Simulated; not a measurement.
# B2H2+ (doublet): inputs that go wrong

2 inputs are run for B2H2+ (doublet) as typed; the log has to tell whether the result can be used and what must change.

The runs use an electronic-structure code, Gaussian basis; the settings change from run to run.

14 further runs of the same task are left out: 3 that didn't finish, 11 set aside as unsound or not needed.

### Step 1. What is computed

The geometry is a PBE0/def2-TZVP stationary point (not a proven minimum) of the parent state, kept for this charge and spin.

4 atoms, charge 1, spin multiplicity 2.

Atoms are counted from 1 here; the program's logs count them from 0.

Bond lengths: B1–B2 1.762 Å, B1–H3 1.199 Å, B1–H4 1.199 Å. Angles: B2–B1–H3 121.3°, B2–B1–H4 121.3°, H3–B1–H4 117.3°.

### Step 2. Try 1

Contents of in.yaml:

```yaml
crystal:
  periodic: [false, false, false]
  atoms:
    - {symbol: B, position_ang: [0.000000, 0.000000, 0.752901]}
    - {symbol: B, position_ang: [0.000000, 0.000000, -1.009563]}
    - {symbol: H, position_ang: [0.000000, 1.023985, 1.376457]}
    - {symbol: H, position_ang: [0.000000, -1.023985, 1.376457]}
basis:
  gaussian: {orbitals: def2-SVPD}
total_charge: 1
magnetization: {spin_polarized: false, initial_magnetization: 1}
hamiltonian: {xc: pbe0}
correlation: {method: fic_mrcisd_q, electrons: valence, active_space: {window: {electrons: 3, orbitals: 3}}}
```

Started as:

```console
$ dft run in.yaml --threads 1 --pin off --events-out ev --progress --plain --max-ram 2393MiB
```

The program printed:

```text
Error: invalid value for `correlation.active_space`: it starts from restricted Hartree–Fock orbitals; set hamiltonian.xc: hf without magnetization.spin_polarized
```

It took 0.03 s on 1 thread of Arm Neoverse V1, shared host.

Diagnosis: The run was refused. An active space is asked on a functional's orbitals. Cure: start from Hartree-Fock.

### Step 3. Try 2

Contents of in.yaml:

```yaml
crystal:
  periodic: [false, false, false]
  atoms:
    - {symbol: B, position_ang: [0.000000, 0.000000, 0.752901]}
    - {symbol: B, position_ang: [0.000000, 0.000000, -1.009563]}
    - {symbol: H, position_ang: [0.000000, 1.023985, 1.376457]}
    - {symbol: H, position_ang: [0.000000, -1.023985, 1.376457]}
basis:
  gaussian: {orbitals: "6-31G*"}
total_charge: 1
magnetization: {spin_polarized: false, initial_magnetization: 1}
correlation: {active_space: {ras: {orbitals: [5, 1, 28], electrons: 8, max_holes: 2, max_particles: 2}, fixed_orbitals: true}}
scf: {lower_state_search: off}
```

Launched as before.

The program printed:

```text
Functional definition: HF
  name "HF"
  cite "Fock, Z. Phys. 61, 126 (1930) doi:10.1007/BF01340294"
  parent pbe
  exchange = exact_x
  correlation = 0
these checks for a lower state are left out or cut short: stability, starts, cluster_reference, orbital_swaps, neighbouring_geometries, increment
346 factors; integrals over basis functions are off by at most 6.4e-4 eV
mean field evaluation 1: about -1361.4121 eV, gradient 1.2e1 eV
mean field evaluation 2: about -1361.4136 eV, gradient 1.2e1 eV
mean field evaluation 4: about -1362.7430 eV, gradient 1.9e0 eV
mean field evaluation 8: about -1362.8123 eV, gradient 3.0e-4 eV
mean field -1362.81227902 eV, -50.0824275067 hartree, gradient 3.5e-6 eV, S^2 0.750000; 0 other end points of the search recorded, 0 dependent functions left out
reference -1362.81227902 eV, -50.0824275067 hartree; 6, 5 occupied and 28, 29 virtual orbitals, 346 factors
Error: 8 electrons in 34 orbitals form no window around the highest filled level of the reference
```

Wall time 0.09 s (1 thread of Arm Neoverse V1, shared host).

What is wrong: The run stopped with an error. The electron count of the restricted space is wrong. To mend it, count the correlated electrons again.

### Step 4. Summary

| try | level | ended | cause | time |
| --- | --- | --- | --- | --- |
| 1 | MRCISD+Q(3,3)/def2-SVPD | refused | an active space is asked on a functional's orbitals | 0.03 s |
| 2 | CISD/6-31G* | stopped by an error | the electron count of the restricted space is wrong | 0.09 s |

1 refused, 1 stopped by an error.
